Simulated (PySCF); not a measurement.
# SiH⁺: the SCF solver's settings

The same problem is solved with other solver options, one edit a run.

Program: PySCF 2.14.0. Level of theory: method and basis as typed in the scripts. These are calculated values, not measurements.

### 1 The system as given

SiH⁺: 2 atoms, charge 1, spin multiplicity 1.

Bond lengths: Si1–H2 1.612 Å.

### 2 Base script

Input file input.py:

```python
from pyscf import gto, dft
from pyscf.geomopt.geometric_solver import optimize

mol = gto.M(
    atom='Si 0 0 0; H 0 0 1.612',
    basis='x2c-svpall',
    charge=1,
    spin=0,
    verbose=4,
)
mf = dft.UKS(mol, xc='b3lyp5')
mf = mf.sfx2c1e()
mf.kernel()
g = mf.nuc_grad_method()
g.grid_response = True
mol_eq = optimize(g.as_scanner(), maxsteps=30)
print('optimised geometry (angstrom)')
print(mol_eq.tostring('raw'))
print('orbital energies (hartree):', [e[max(0, n-3):n+3].round(4) for e, n in zip(mf.mo_energy, mol.nelec)])
```

Command:

```sh
$ OMP_NUM_THREADS=1 python input.py
```

Its log is not repeated here.

In short: at the starting geometry E(SCF) = -290.164326 Eh, 7 cycles, optimised bond 1.526 Å in 4 steps; the optimisation lowers the energy by 0.052 eV.

### 3 Second-order solver on

Edit 1 changes second-order solver: off → on.

Edit input.py of step 2 so:

```diff
@@ -12,2 +12,3 @@
 mf = mf.sfx2c1e()
+mf = mf.newton()
 mf.kernel()
```

Command:

```sh
$ OMP_NUM_THREADS=1 python input.py
```

The log of the run:

```text
PySCF version 2.14.0

[INPUT] verbose = 4
[INPUT] num. atoms = 2
[INPUT] num. electrons = 14
[INPUT] charge = 1
[INPUT] spin (= nelec alpha-beta = 2S) = 0
[INPUT] symmetry False subgroup None
[INPUT] Mole.unit = angstrom
[INPUT] Symbol           X                Y                Z      unit          X                Y                Z       unit  Magmom
[INPUT]  1 Si     0.000000000000   0.000000000000   0.000000000000 AA    0.000000000000   0.000000000000   0.000000000000 Bohr   0.0
[INPUT]  2 H      0.000000000000   0.000000000000   1.612000000000 AA    0.000000000000   0.000000000000   3.046238512799 Bohr   0.0

nuclear repulsion = 4.59583185662531
number of shells = 5
number of NR pGTOs = 43
number of NR cGTOs = 23
basis = x2c-svpall
ecp = {}

******** <class 'pyscf.soscf.newton_ah.SecondOrdersfX2C1eUKS'> ********
method = SecondOrdersfX2C1eUKS
initial guess = minao
damping factor = 0
level_shift factor = 0
DIIS = <class 'pyscf.scf.diis.CDIIS'>
diis_start_cycle = 1
diis_space = 8
diis_damp = 0
SCF conv_tol = 1e-09
SCF conv_tol_grad = None
SCF max_cycles = 50
direct_scf = True
direct_scf_tol = 1e-13
number electrons alpha = 7  beta = 7
XC library pyscf.dft.libxc version 7.0.0
    S. Lehtola, C. Steigemann, M. J.T. Oliveira, and M. A.L. Marques.,  SoftwareX 7, 1–5 (2018)
XC functionals = b3lyp5
    P. A. M. Dirac.,  Math. Proc. Cambridge Philos. Soc. 26, 376 (1930)
    F. Bloch.,  Z. Phys. 57, 545 (1929)
    A. D. Becke.,  Phys. Rev. A 38, 3098 (1988)
    C. Lee, W. Yang, and R. G. Parr.,  Phys. Rev. B 37, 785 (1988)
    B. Miehlich, A. Savin, H. Stoll, and H. Preuss.,  Chem. Phys. Lett. 157, 200 (1989)
    S. H. Vosko, L. Wilk, and M. Nusair.,  Can. J. Phys. 58, 1200 (1980)
radial grids:
    Treutler-Ahlrichs [JCP 102, 346 (1995); DOI:10.1063/1.469408] (M4) radial grids

becke partition: Becke, JCP 88, 2547 (1988); DOI:10.1063/1.454033
pruning grids: <function nwchem_prune>
grids dens level: 3
symmetrized grids: False
atomic radii adjust function: <function treutler_atomic_radii_adjust>
small_rho_cutoff = 0

******** <class 'pyscf.x2c.sfx2c1e.SpinFreeX2CHelper'> ********
approx = 1e
xuncontract = 1
******** <class 'pyscf.x2c.sfx2c1e.sfX2C1eUKS'> Newton solver flags ********
SCF tol = 1e-09
conv_tol_grad = None
max. SCF cycles = 50
direct_scf = True
direct_scf_tol = 1e-13
max_cycle_inner = 12
max_stepsize = 0.05
ah_start_tol = 1e+09
ah_level_shift = 0
ah_conv_tol = 1e-12
ah_lindep = 1e-14
ah_start_cycle = 1
ah_max_cycle = 40
ah_grad_trust_region = 2.5
kf_interval = 4
kf_trust_region = 5
canonicalization = True
Set conv_tol_grad to 3.16228e-05
tot grids = 28992
[... the frontier-level lines of each cycle are left out ...]
Initial guess E= -290.135795479582  |g|= 0.163843
macro= 0  E= -290.164324956003  delta_E= -0.0285295  |g|= 0.00622523  3 KF 9 JK
macro= 1  E= -290.164325695139  delta_E= -7.39136e-07  |g|= 1.89335e-05  2 KF 6 JK
macro= 2  E= -290.164325695139  delta_E= 5.68434e-14  |g|= 6.04318e-06  1 KF 2 JK
Canonicalize SCF orbitals
macro X = 3  E=-290.164325695139  |g|= 6.04318e-06  total 7 KF 21 JK
converged SCF energy = -290.164325695139  <S^2> = 6.9357586e-10  2S+1 = 1
Create scanner for <class 'pyscf.grad.uks.Gradients'>
Create scanner for <class 'pyscf.soscf.newton_ah.SecondOrdersfX2C1eUKS'>
input.py

Current date and time:

#|     Arguments passed to driver run_optimizer():      |#
logIni                    <dir>
maxiter                   30
----------------------------------------------------------
Custom engine selected.
Bonds will be generated from interatomic distances less than 1.20 times sum of covalent radii
6 internal coordinates being used (instead of 6 Cartesians)
Internal coordinate system (atoms numbered from 1):
Distance 1-2
Translation-X 1-2
Translation-Y 1-2
Translation-Z 1-2
Rotation-A 1-2
Rotation-B 1-2
Rotation-C 1-2
> ===== Optimization Info: ====
> Job type: Energy minimization
> Maximum number of optimization cycles: 30
> Initial / maximum trust radius (Angstrom): 0.100 / 0.300
> Convergence Criteria:
> Will converge when all 5 criteria are reached:
>  |Delta-E| < 1.00e-06
>  RMS-Grad  < 3.00e-04
>  Max-Grad  < 4.50e-04
>  RMS-Disp  < 1.20e-03
>  Max-Disp  < 1.80e-03
> === End Optimization Info ===

Geometry optimization cycle 1
Cartesian coordinates (Angstrom)
 Atom        New coordinates             dX        dY        dZ
  Si   0.000000   0.000000   0.000000    0.000000  0.000000  0.000000
   H   0.000000   0.000000   1.612000    0.000000  0.000000  0.000000

WARN: Mole.unit (angstrom) is changed to Bohr

New geometry
   1 Si     0.000000000000   0.000000000000   0.000000000000 AA    0.000000000000   0.000000000000   0.000000000000 Bohr
   2 H      0.000000000000   0.000000000000   1.612000000000 AA    0.000000000000   0.000000000000   3.046238512799 Bohr

******** <class 'pyscf.scf.hf.SecondOrdersfX2C1eUKS_Scanner'> ********
method = SecondOrdersfX2C1eUKS_Scanner
initial guess = minao
damping factor = 0
level_shift factor = 0
DIIS = <class 'pyscf.scf.diis.CDIIS'>
diis_start_cycle = 1
diis_space = 8
diis_damp = 0
SCF conv_tol = 1e-09
SCF conv_tol_grad = None
SCF max_cycles = 50
direct_scf = True
direct_scf_tol = 1e-13
number electrons alpha = 7  beta = 7
XC library pyscf.dft.libxc version 7.0.0
    S. Lehtola, C. Steigemann, M. J.T. Oliveira, and M. A.L. Marques.,  SoftwareX 7, 1–5 (2018)
XC functionals = b3lyp5
    P. A. M. Dirac.,  Math. Proc. Cambridge Philos. Soc. 26, 376 (1930)
    F. Bloch.,  Z. Phys. 57, 545 (1929)
    A. D. Becke.,  Phys. Rev. A 38, 3098 (1988)
    C. Lee, W. Yang, and R. G. Parr.,  Phys. Rev. B 37, 785 (1988)
    B. Miehlich, A. Savin, H. Stoll, and H. Preuss.,  Chem. Phys. Lett. 157, 200 (1989)
    S. H. Vosko, L. Wilk, and M. Nusair.,  Can. J. Phys. 58, 1200 (1980)
radial grids:
    Treutler-Ahlrichs [JCP 102, 346 (1995); DOI:10.1063/1.469408] (M4) radial grids

becke partition: Becke, JCP 88, 2547 (1988); DOI:10.1063/1.454033
pruning grids: <function nwchem_prune>
grids dens level: 3
symmetrized grids: False
atomic radii adjust function: <function treutler_atomic_radii_adjust>
small_rho_cutoff = 0

******** <class 'pyscf.x2c.sfx2c1e.SpinFreeX2CHelper'> ********
approx = 1e
xuncontract = 1
******** <class 'pyscf.x2c.sfx2c1e.sfX2C1eUKS'> Newton solver flags ********
SCF tol = 1e-09
conv_tol_grad = None
max. SCF cycles = 50
direct_scf = True
direct_scf_tol = 1e-13
max_cycle_inner = 12
max_stepsize = 0.05
ah_start_tol = 1e+09
ah_level_shift = 0
ah_conv_tol = 1e-12
ah_lindep = 1e-14
ah_start_cycle = 1
ah_max_cycle = 40
ah_grad_trust_region = 2.5
kf_interval = 4
kf_trust_region = 5
canonicalization = True
Set conv_tol_grad to 3.16228e-05
tot grids = 28992
Initial guess E= -290.164325695204  |g|= 2.43301e-06
macro= 0  E= -290.164325695211  delta_E= -6.82121e-12  |g|= 2.43301e-06  1 KF 2 JK
Canonicalize SCF orbitals
macro X = 1  E=-290.164325695211  |g|= 2.43301e-06  total 2 KF 4 JK
converged SCF energy = -290.164325695211  <S^2> = 1.0885604e-10  2S+1 = 1

******** <class 'pyscf.grad.rhf.Gradients_Scanner'> for <class 'pyscf.scf.hf.SecondOrdersfX2C1eUKS_Scanner'> ********
unit = Eh/Bohr
grid_response = True
--------------- SecondOrdersfX2C1eUKS_Scanner gradients ---------------
         x                y                z
0 Si     0.0000000000    -0.0000000000    -0.0222695121
1 H    -0.0000000000     0.0000000000     0.0222695121
----------------------------------------------
cycle 1: E = -290.164325695  dE = -290.164  norm(grad) = 0.0314938
Step    0 : Gradient = 2.227e-02/2.227e-02 (rms/max) Energy = -290.1643256952
Hessian Eigenvalues: 5.00000e-02 5.00000e-02 5.00000e-02 ... 5.00000e-02 5.00000e-02 1.27617e-01

Geometry optimization cycle 2
Cartesian coordinates (Angstrom)
 Atom        New coordinates             dX        dY        dZ
  Si  -0.000000   0.000000   0.046172   -0.000000  0.000000  0.046172
   H   0.000000  -0.000000   1.565828    0.000000 -0.000000 -0.046172
New geometry
   1 Si    -0.000000000027   0.000000000016   0.046171533428 AA   -0.000000000050   0.000000000031   0.087251552930 Bohr
   2 H      0.000000000027  -0.000000000016   1.565828466572 AA    0.000000000050  -0.000000000031   2.958986959869 Bohr

******** <class 'pyscf.scf.hf.SecondOrdersfX2C1eUKS_Scanner'> ********
method = SecondOrdersfX2C1eUKS_Scanner
initial guess = minao
damping factor = 0
level_shift factor = 0
DIIS = <class 'pyscf.scf.diis.CDIIS'>
diis_start_cycle = 1
diis_space = 8
diis_damp = 0
SCF conv_tol = 1e-09
SCF conv_tol_grad = None
SCF max_cycles = 50
direct_scf = True
direct_scf_tol = 1e-13
number electrons alpha = 7  beta = 7
XC library pyscf.dft.libxc version 7.0.0
    S. Lehtola, C. Steigemann, M. J.T. Oliveira, and M. A.L. Marques.,  SoftwareX 7, 1–5 (2018)
XC functionals = b3lyp5
    P. A. M. Dirac.,  Math. Proc. Cambridge Philos. Soc. 26, 376 (1930)
    F. Bloch.,  Z. Phys. 57, 545 (1929)
    A. D. Becke.,  Phys. Rev. A 38, 3098 (1988)
    C. Lee, W. Yang, and R. G. Parr.,  Phys. Rev. B 37, 785 (1988)
    B. Miehlich, A. Savin, H. Stoll, and H. Preuss.,  Chem. Phys. Lett. 157, 200 (1989)
    S. H. Vosko, L. Wilk, and M. Nusair.,  Can. J. Phys. 58, 1200 (1980)
radial grids:
    Treutler-Ahlrichs [JCP 102, 346 (1995); DOI:10.1063/1.469408] (M4) radial grids

becke partition: Becke, JCP 88, 2547 (1988); DOI:10.1063/1.454033
pruning grids: <function nwchem_prune>
grids dens level: 3
symmetrized grids: False
atomic radii adjust function: <function treutler_atomic_radii_adjust>
small_rho_cutoff = 0

******** <class 'pyscf.x2c.sfx2c1e.SpinFreeX2CHelper'> ********
approx = 1e
xuncontract = 1
******** <class 'pyscf.x2c.sfx2c1e.sfX2C1eUKS'> Newton solver flags ********
SCF tol = 1e-09
conv_tol_grad = None
max. SCF cycles = 50
direct_scf = True
direct_scf_tol = 1e-13
max_cycle_inner = 12
max_stepsize = 0.05
ah_start_tol = 1e+09
ah_level_shift = 0
ah_conv_tol = 1e-12
ah_lindep = 1e-14
ah_start_cycle = 1
ah_max_cycle = 40
ah_grad_trust_region = 2.5
kf_interval = 4
kf_trust_region = 5
canonicalization = True
Set conv_tol_grad to 3.16228e-05
tot grids = 28992
Initial guess E= -290.166033986516  |g|= 0.0130571
macro= 0  E= -290.166241875471  delta_E= -0.000207889  |g|= 0.000202183  2 KF 7 JK
macro= 1  E= -290.166241875471  delta_E= -5.68434e-14  |g|= 7.29496e-06  1 KF 2 JK
Canonicalize SCF orbitals
macro X = 2  E=-290.166241875471  |g|= 7.29496e-06  total 4 KF 12 JK
converged SCF energy = -290.166241875471  <S^2> = 3.5527137e-14  2S+1 = 1

******** <class 'pyscf.grad.rhf.Gradients_Scanner'> for <class 'pyscf.scf.hf.SecondOrdersfX2C1eUKS_Scanner'> ********
unit = Eh/Bohr
grid_response = True
--------------- SecondOrdersfX2C1eUKS_Scanner gradients ---------------
         x                y                z
0 Si     0.0000000000     0.0000000000     0.0019610986
1 H    -0.0000000000    -0.0000000000    -0.0019610986
----------------------------------------------
cycle 2: E = -290.166241875  dE = -0.00191618  norm(grad) = 0.00277341
Step    1 : Displace = 4.617e-02/4.617e-02 (rms/max) Trust = 1.000e-01 (=) Grad = 1.961e-03/1.961e-03 (rms/max) E (change) = -290.1662418755 (-1.916e-03) Quality = 0.986
Hessian Eigenvalues: 5.00000e-02 5.00000e-02 5.00000e-02 ... 5.00000e-02 5.00000e-02 1.38855e-01

Geometry optimization cycle 3
Cartesian coordinates (Angstrom)
 Atom        New coordinates             dX        dY        dZ
  Si  -0.000000  -0.000000   0.042435   -0.000000 -0.000000 -0.003737
   H   0.000000   0.000000   1.569565    0.000000  0.000000  0.003737
New geometry
   1 Si    -0.000000000053  -0.000000000025   0.042434651583 AA   -0.000000000101  -0.000000000047   0.080189869683 Bohr
   2 H      0.000000000053   0.000000000025   1.569565348417 AA    0.000000000101   0.000000000047   2.966048643116 Bohr

******** <class 'pyscf.scf.hf.SecondOrdersfX2C1eUKS_Scanner'> ********
method = SecondOrdersfX2C1eUKS_Scanner
initial guess = minao
damping factor = 0
level_shift factor = 0
DIIS = <class 'pyscf.scf.diis.CDIIS'>
diis_start_cycle = 1
diis_space = 8
diis_damp = 0
SCF conv_tol = 1e-09
SCF conv_tol_grad = None
SCF max_cycles = 50
direct_scf = True
direct_scf_tol = 1e-13
number electrons alpha = 7  beta = 7
XC library pyscf.dft.libxc version 7.0.0
    S. Lehtola, C. Steigemann, M. J.T. Oliveira, and M. A.L. Marques.,  SoftwareX 7, 1–5 (2018)
XC functionals = b3lyp5
    P. A. M. Dirac.,  Math. Proc. Cambridge Philos. Soc. 26, 376 (1930)
    F. Bloch.,  Z. Phys. 57, 545 (1929)
    A. D. Becke.,  Phys. Rev. A 38, 3098 (1988)
    C. Lee, W. Yang, and R. G. Parr.,  Phys. Rev. B 37, 785 (1988)
    B. Miehlich, A. Savin, H. Stoll, and H. Preuss.,  Chem. Phys. Lett. 157, 200 (1989)
    S. H. Vosko, L. Wilk, and M. Nusair.,  Can. J. Phys. 58, 1200 (1980)
radial grids:
    Treutler-Ahlrichs [JCP 102, 346 (1995); DOI:10.1063/1.469408] (M4) radial grids

becke partition: Becke, JCP 88, 2547 (1988); DOI:10.1063/1.454033
pruning grids: <function nwchem_prune>
grids dens level: 3
symmetrized grids: False
atomic radii adjust function: <function treutler_atomic_radii_adjust>
small_rho_cutoff = 0

******** <class 'pyscf.x2c.sfx2c1e.SpinFreeX2CHelper'> ********
approx = 1e
xuncontract = 1
******** <class 'pyscf.x2c.sfx2c1e.sfX2C1eUKS'> Newton solver flags ********
SCF tol = 1e-09
conv_tol_grad = None
max. SCF cycles = 50
direct_scf = True
direct_scf_tol = 1e-13
max_cycle_inner = 12
max_stepsize = 0.05
ah_start_tol = 1e+09
ah_level_shift = 0
ah_conv_tol = 1e-12
ah_lindep = 1e-14
ah_start_cycle = 1
ah_max_cycle = 40
ah_grad_trust_region = 2.5
kf_interval = 4
kf_trust_region = 5
canonicalization = True
Set conv_tol_grad to 3.16228e-05
tot grids = 28992
Initial guess E= -290.166251533941  |g|= 0.00105803
macro= 0  E= -290.166252893915  delta_E= -1.35997e-06  |g|= 1.57483e-05  2 KF 6 JK
macro= 1  E= -290.166252893915  delta_E= -5.68434e-14  |g|= 1.90627e-06  1 KF 2 JK
Canonicalize SCF orbitals
macro X = 2  E=-290.166252893915  |g|= 1.90627e-06  total 4 KF 11 JK
converged SCF energy = -290.166252893915  <S^2> = -5.3290705e-15  2S+1 = 1

******** <class 'pyscf.grad.rhf.Gradients_Scanner'> for <class 'pyscf.scf.hf.SecondOrdersfX2C1eUKS_Scanner'> ********
unit = Eh/Bohr
grid_response = True
--------------- SecondOrdersfX2C1eUKS_Scanner gradients ---------------
         x                y                z
0 Si    -0.0000000000    -0.0000000000    -0.0003882962
1 H     0.0000000000     0.0000000000     0.0003882962
----------------------------------------------
cycle 3: E = -290.166252894  dE = -1.10184e-05  norm(grad) = 0.000549134
Step    2 : Displace = 3.737e-03/3.737e-03 (rms/max) Trust = 1.414e-01 (+) Grad = 3.883e-04/3.883e-04 (rms/max) E (change) = -290.1662528939 (-1.102e-05) Quality = 0.796
Hessian Eigenvalues: 5.00000e-02 5.00000e-02 5.00000e-02 ... 5.00000e-02 5.00000e-02 1.66348e-01

Geometry optimization cycle 4
Cartesian coordinates (Angstrom)
 Atom        New coordinates             dX        dY        dZ
  Si  -0.000000  -0.000000   0.043052    0.000000  0.000000  0.000618
   H   0.000000   0.000000   1.568948   -0.000000 -0.000000 -0.000618
New geometry
   1 Si    -0.000000000047  -0.000000000018   0.043052264717 AA   -0.000000000089  -0.000000000033   0.081356989357 Bohr
   2 H      0.000000000047   0.000000000018   1.568947735283 AA    0.000000000089   0.000000000033   2.964881523442 Bohr

******** <class 'pyscf.scf.hf.SecondOrdersfX2C1eUKS_Scanner'> ********
method = SecondOrdersfX2C1eUKS_Scanner
initial guess = minao
damping factor = 0
level_shift factor = 0
DIIS = <class 'pyscf.scf.diis.CDIIS'>
diis_start_cycle = 1
diis_space = 8
diis_damp = 0
SCF conv_tol = 1e-09
SCF conv_tol_grad = None
SCF max_cycles = 50
direct_scf = True
direct_scf_tol = 1e-13
number electrons alpha = 7  beta = 7
XC library pyscf.dft.libxc version 7.0.0
    S. Lehtola, C. Steigemann, M. J.T. Oliveira, and M. A.L. Marques.,  SoftwareX 7, 1–5 (2018)
XC functionals = b3lyp5
    P. A. M. Dirac.,  Math. Proc. Cambridge Philos. Soc. 26, 376 (1930)
    F. Bloch.,  Z. Phys. 57, 545 (1929)
    A. D. Becke.,  Phys. Rev. A 38, 3098 (1988)
    C. Lee, W. Yang, and R. G. Parr.,  Phys. Rev. B 37, 785 (1988)
    B. Miehlich, A. Savin, H. Stoll, and H. Preuss.,  Chem. Phys. Lett. 157, 200 (1989)
    S. H. Vosko, L. Wilk, and M. Nusair.,  Can. J. Phys. 58, 1200 (1980)
radial grids:
    Treutler-Ahlrichs [JCP 102, 346 (1995); DOI:10.1063/1.469408] (M4) radial grids

becke partition: Becke, JCP 88, 2547 (1988); DOI:10.1063/1.454033
pruning grids: <function nwchem_prune>
grids dens level: 3
symmetrized grids: False
atomic radii adjust function: <function treutler_atomic_radii_adjust>
small_rho_cutoff = 0

******** <class 'pyscf.x2c.sfx2c1e.SpinFreeX2CHelper'> ********
approx = 1e
xuncontract = 1
******** <class 'pyscf.x2c.sfx2c1e.sfX2C1eUKS'> Newton solver flags ********
SCF tol = 1e-09
conv_tol_grad = None
max. SCF cycles = 50
direct_scf = True
direct_scf_tol = 1e-13
max_cycle_inner = 12
max_stepsize = 0.05
ah_start_tol = 1e+09
ah_level_shift = 0
ah_conv_tol = 1e-12
ah_lindep = 1e-14
ah_start_cycle = 1
ah_max_cycle = 40
ah_grad_trust_region = 2.5
kf_interval = 4
kf_trust_region = 5
canonicalization = True
Set conv_tol_grad to 3.16228e-05
tot grids = 28992
Initial guess E= -290.16625331645  |g|= 0.000174739
macro= 0  E= -290.166253353426  delta_E= -3.69764e-08  |g|= 0.000174739  1 KF 3 JK
macro= 1  E= -290.166253353426  delta_E= 1.13687e-13  |g|= 1.23584e-05  1 KF 2 JK
Canonicalize SCF orbitals
macro X = 2  E=-290.166253353426  |g|= 1.23584e-05  total 3 KF 8 JK
converged SCF energy = -290.166253353426  <S^2> = -1.7763568e-15  2S+1 = 1

******** <class 'pyscf.grad.rhf.Gradients_Scanner'> for <class 'pyscf.scf.hf.SecondOrdersfX2C1eUKS_Scanner'> ********
unit = Eh/Bohr
grid_response = True
--------------- SecondOrdersfX2C1eUKS_Scanner gradients ---------------
         x                y                z
0 Si     0.0000000000    -0.0000000000    -0.0000043788
1 H    -0.0000000000     0.0000000000     0.0000043788
----------------------------------------------
cycle 4: E = -290.166253353  dE = -4.59511e-07  norm(grad) = 6.19257e-06
Step    3 : Displace = 6.176e-04/6.176e-04 (rms/max) Trust = 2.000e-01 (+) Grad = 4.379e-06/4.379e-06 (rms/max) E (change) = -290.1662533534 (-4.595e-07) Quality = 1.014
Hessian Eigenvalues: 5.00000e-02 5.00000e-02 5.00000e-02 ... 5.00000e-02 5.00000e-02 1.66348e-01
Converged! =D

    #| If this code has benefited your research, please support us by citing: |#
    #| Wang, L.-P.; Song, C.C. (2016) "Geometry optimization made simple with |#
    #| translation and rotation coordinates", J. Chem, Phys. 144, 214108.     |#
    #|                                     |#
optimised geometry (angstrom)
Si         -0.00000000       -0.00000000        0.04305226
H           0.00000000        0.00000000        1.56894774
orbital energies (hartree): [array([-4.0104, -0.7648, -0.5518, -0.3938, -0.3938, -0.2063]), array([-4.0104, -0.7648, -0.5518, -0.3938, -0.3938, -0.2063])]
```

Wall time 5.8 s (1 thread of Arm Neoverse V1, shared host); peak memory 0.21 GiB.

Outcome: at the starting geometry E(SCF) = -290.164326 Eh (no change), 3 macro-iterations, optimised bond 1.526 Å in 4 steps; the optimisation lowers the energy by 0.052 eV.

Along the way:

| step | energy from step 1 (hartree) |
| --- | --- |
| 1 | 0.000000 |
| 2 | -0.001916 |
| 3 | -0.001927 |
| 4 | -0.001928 |

The bond:

| bond | before (Å) | after (Å) | change (Å) |
| --- | --- | --- | --- |
| Si1–H2 | 1.612 | 1.526 | -0.086 |

(Part 1 of 4 ends here.)
